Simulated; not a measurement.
Rock-salt MgSe, treated with PBE-D3(BJ) (PAW).

Numerical settings: plane-wave cutoff 520 eV, 10×10×10 k mesh, Fermi–Dirac smearing 0.01 eV, scalar-relativistic PAW data made under PBE.

Computed at the level's own relaxed cell.

Task: Give the computed equilibrium volume per atom, pressure derivative B′ of the bulk modulus and equilibrium lattice constant a.

Result: 
* **equilibrium volume per atom**: 19.94 Å³/atom
* **pressure derivative B′ of the bulk modulus**: 4.1
* **equilibrium lattice constant a**: 5.424 Å

Measured, for comparison: equilibrium volume per atom 20.35 Å³/atom, lattice constant a 5.46 Å (room temperature, no zero-point or thermal correction; as tabulated in Lucero et al. (2012), arXiv:1111.4515). Computed (rounded) less measured: equilibrium volume per atom -2.0 %, lattice constant a -0.7 %. A static lattice is as a rule a little smaller and stiffer than an uncorrected measurement, which narrows the difference in the lattice constant a and would widen misses of the other sign.

Computing time: about 30 core-seconds (a rough figure).

The program is an electronic-structure code.
